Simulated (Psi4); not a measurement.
# CAM-B3LYP/cc-pVDZ run of C4H4 (1-buten-3-yne)

Aim: the vertical ionisation energy of C4H4 (1-buten-3-yne) at CAM-B3LYP/cc-pVDZ, from 2 runs. 

The results are computed with Psi4 1.11.

**What was measured.**

NIST CCCBDB quotes, for the gas: dipole moment 0.22 D.

The results are compared with them further down.

### 1 The system as given

C4H4: 8 atoms, total charge 0, spin state singlet. SMILES: `C#CC=C`. Geometry: relaxed at PBE0-D4/def2-TZVP.

Bond lengths: C1–C2 1.203 Å, C2–C3 1.418 Å, C3–C4 1.332 Å, C1–H5 1.064 Å, C3–H6 1.087 Å, C4–H7 1.083 Å, C4–H8 1.083 Å. Angles: C1–C2–C3 178.4°, C2–C3–C4 124.2°, C2–C1–H5 179.5°, C2–C3–H6 116.0°, C4–C3–H6 119.8°, C3–C4–H7 120.7°, C3–C4–H8 121.4°, H7–C4–H8 117.8°.

### 2 Energy and forces at CAM-B3LYP/cc-pVDZ

The input, c4h4.xyz:

```xyz
8
C4H4
C     -1.091410     1.580200    -0.894340
C     -0.344360     0.836000    -0.315100
C      0.557310    -0.009980     0.378930
C      0.447630    -1.336260     0.433930
H     -1.757270     2.231190    -1.409380
H      1.379720     0.485740     0.888310
H      1.169620    -1.929270     0.981270
H     -0.361240    -1.857610    -0.063610
```

The input, run.py:

```python
import psi4

psi4.set_memory('2200 MB')
psi4.set_num_threads(1)
psi4.core.set_output_file('psi4.out', False)

with open('c4h4.xyz') as f:
    atoms = ''.join(f.readlines()[2:])
mol = psi4.geometry('0 1\n' + atoms + 'symmetry c1')

psi4.set_options({
    'reference': 'rks',
    'puream': True,
    'e_convergence': 1e-09,
    'd_convergence': 1e-08,
    'scf_type': 'pk',
    'dft_radial_points': 99,
    'dft_spherical_points': 590,
})

e = psi4.gradient('cam-b3lyp/cc-pVDZ', molecule=mol)
print('gradient / Eh bohr^-1')
print(e.np.round(6))
```

On the command line:

```console
$ python run.py
```

psi4.out:

```text
[...]
  Running in c1 symmetry.
[...]
  Nuclear repulsion =   90.450175795155275
[...]
  Multiplicity = 1
[...]
  Nalpha       = 14
  Nbeta        = 14
[...]
    Number of basis functions: 76
[...]
   @RKS iter   1:  -154.47999278862619   -6.89498e-01   6.77850e-03 ADIIS/DIIS
[...]
   @RKS iter  12:  -154.64286592290537   -4.23483e-12   2.98423e-09 DIIS
[...]
    Orbital Energies [Eh]
    ---------------------
    Doubly Occupied:
       1A    -10.288437     2A    -10.272947     3A    -10.266117
       4A    -10.260014     5A     -0.892124     6A     -0.815539
       7A     -0.696465     8A     -0.600862     9A     -0.563596
      10A     -0.517955    11A     -0.447394    12A     -0.406472
      13A     -0.340241    14A     -0.304169
[...]
  @RKS Final Energy:  -154.64286592290537
   => Energetics <=
    Nuclear Repulsion Energy =             90.4501757951552747
    One-Electron Energy =                -385.4892020329766069
    Two-Electron Energy =                 157.0403396613446034
    DFT Exchange-Correlation Energy =     -16.6441793464286825
    Empirical Dispersion Energy =           0.0000000000000000
    VV10 Nonlocal Energy =                  0.0000000000000000
    Total Energy =                       -154.6428659229053721
[...]
 Multipole Moments:
 ------------------------------------------------------------------------------------
     Multipole            Electronic (a.u.)      Nuclear  (a.u.)        Total (a.u.)
 ------------------------------------------------------------------------------------
 L = 1.  Multiply by 2.5417464519 to convert [e a0] to [Debye]
 Dipole X            :         -0.6683776            0.7451945            0.0768169
 Dipole Y            :          1.7350568           -1.8506709           -0.1156142
 Dipole Z            :         -0.6225672            0.6859619            0.0633947
 Magnitude           :                                                    0.1525987
[...]
  -Total Gradient:
     Atom            X                  Y                   Z
    ------   -----------------  -----------------  -----------------
       1        0.004308603182    -0.004191234261     0.003329587698
       2       -0.002024336005     0.002076959750    -0.001581846791
       3       -0.002588715967     0.003163422917    -0.002062468638
       4       -0.000027803931    -0.000628228035     0.000040736829
       5        0.004068209048    -0.003957247670     0.003146331379
       6       -0.004095404498    -0.002274868256    -0.002549776242
       7       -0.004032727589     0.003155026286    -0.003047814667
       8        0.004392079252     0.002656301907     0.002725171794
[...]
```

Standard output:

```text
gradient / Eh bohr^-1
[[ 4.309e-03 -4.191e-03  3.330e-03]
 [-2.024e-03  2.077e-03 -1.582e-03]
 [-2.589e-03  3.163e-03 -2.062e-03]
 [-2.800e-05 -6.280e-04  4.100e-05]
 [ 4.068e-03 -3.957e-03  3.146e-03]
 [-4.095e-03 -2.275e-03 -2.550e-03]
 [-4.033e-03  3.155e-03 -3.048e-03]
 [ 4.392e-03  2.656e-03  2.725e-03]]
```

Wall time 67 s (1 thread of Intel Xeon at 2.50GHz (Skylake/Cascade Lake), shared host); peak memory 1.2 GiB.

### 3 The doublet cation at the same level

The input, run.py:

```python
import numpy as np
from ase.calculators.psi4 import Psi4
from ase import Atoms

a = Atoms(['C', 'C', 'C', 'C', 'H', 'H', 'H', 'H'], positions=[
    [-1.091410, 1.580200, -0.894340],
    [-0.344360, 0.836000, -0.315100],
    [0.557310, -0.009980, 0.378930],
    [0.447630, -1.336260, 0.433930],
    [-1.757270, 2.231190, -1.409380],
    [1.379720, 0.485740, 0.888310],
    [1.169620, -1.929270, 0.981270],
    [-0.361240, -1.857610, -0.063610],
])
calc = Psi4(atoms=a, method='cam-b3lyp', basis='cc-pVDZ', memory='2200MB', num_threads=1, charge=1, multiplicity=2, label='c4h4', reference='uks')
calc.psi4.set_options({'puream': True, 'e_convergence': 1e-09, 'd_convergence': 1e-08, 'scf_type': 'pk', 'dft_radial_points': 99, 'dft_spherical_points': 590, 'maxiter': 100})
a.calc = calc

forces = a.get_forces()
print(f'energy: {a.get_potential_energy():.6f} eV')
print('forces / eV A^-1')
print(np.round(forces, 5))
```

On the command line:

```console
$ python run.py
```

c4h4.dat, cut to the lines that bear on the results:

```text
[...]
  Running in c1 symmetry.
[...]
  Nuclear repulsion =   90.450175795155275
[...]
  Multiplicity = 2
[...]
  Nalpha       = 14
  Nbeta        = 13
[...]
    Number of basis functions: 76
[...]
   @UKS iter   1:  -154.24055048841385   -4.50056e-01   4.04280e-03 ADIIS/DIIS
[...]
   @UKS iter  17:  -154.29971605866373   -1.16529e-12   4.50810e-09 DIIS
[...]
   @S^2 Observed:                7.775248531E-01
[...]
  @UKS Final Energy:  -154.29971605866373
   => Energetics <=
    Nuclear Repulsion Energy =             90.4501757951552747
    One-Electron Energy =                -378.1348641517415672
    Two-Electron Energy =                 149.8406726576280903
    DFT Exchange-Correlation Energy =     -16.4557003597055065
    Empirical Dispersion Energy =           0.0000000000000000
    VV10 Nonlocal Energy =                  0.0000000000000000
    Total Energy =                       -154.2997160586637335
[...]
 Multipole Moments:
 ------------------------------------------------------------------------------------
     Multipole            Electronic (a.u.)      Nuclear  (a.u.)        Total (a.u.)
 ------------------------------------------------------------------------------------
 L = 1.  Multiply by 2.5417464519 to convert [e a0] to [Debye]
 Dipole X            :         -0.7955963            0.7451945           -0.0504018
 Dipole Y            :          1.6493292           -1.8506709           -0.2013417
 Dipole Z            :         -0.7004936            0.6859619           -0.0145318
 Magnitude           :                                                    0.2080625
[...]
  -Total Gradient:
     Atom            X                  Y                   Z
    ------   -----------------  -----------------  -----------------
       1        0.029063352431    -0.028222112569     0.022462022380
       2       -0.054567830588     0.058147590241    -0.042681826315
       3        0.010937993797    -0.074204709417     0.014657557735
       4        0.010085600324     0.049172005993     0.002041714101
       5        0.008664783686    -0.008837381158     0.006739489875
       6       -0.004416082241    -0.004409671000    -0.002562162687
       7       -0.005397147296     0.003920325355    -0.004043707861
       8        0.005629257854     0.004433972391     0.003386861881
[...]
```

Standard output:

```text
energy: -4198.709137 eV
forces / eV A^-1
[[-1.4945   1.45124 -1.15504]
 [ 2.80599 -2.99007  2.19479]
 [-0.56245  3.81576 -0.75372]
 [-0.51862 -2.52853 -0.10499]
 [-0.44556  0.45444 -0.34656]
 [ 0.22708  0.22675  0.13175]
 [ 0.27753 -0.20159  0.20794]
 [-0.28947 -0.228   -0.17416]]
```

Wall time 2 min (1 thread of Intel Xeon at 2.50GHz (Skylake/Cascade Lake), shared host); peak memory 1.2 GiB.

### 4 Outcome

At CAM-B3LYP/cc-pVDZ:

```
                                          quantity          value
                        singlet C4H4: total energy  -154.64287 Eh
                       singlet C4H4: dipole moment         0.39 D
                         singlet C4H4: HOMO energy       -8.28 eV
                         singlet C4H4: LUMO energy        0.47 eV
                       singlet C4H4: HOMO–LUMO gap        8.75 eV
            singlet C4H4: largest force on an atom     0.353 eV/Å
                      doublet cation: total energy  -154.29972 Eh
doublet cation: HOMO energy (highest over α and β)      -16.04 eV
 doublet cation: LUMO energy (lowest over α and β)      -10.40 eV
                              doublet cation: ⟨S²⟩          0.778
          doublet cation: largest force on an atom     4.651 eV/Å
vertical ionisation energy (to the doublet cation)       9.338 eV
```

The vertical ionisation energy comes to 9.34 eV (215 kcal/mol). The largest force (singlet C4H4) is 0.35 eV/Å: the shape isn't a stationary point for this species at this level. The negative HOMO energy of the first species, 8.28 eV, lies 1.06 eV below that difference. At CAM-B3LYP/cc-pVDZ: The measured dipole moment is 0.22 D (NIST CCCBDB); the computed value is 0.17 D (76 %) too high.
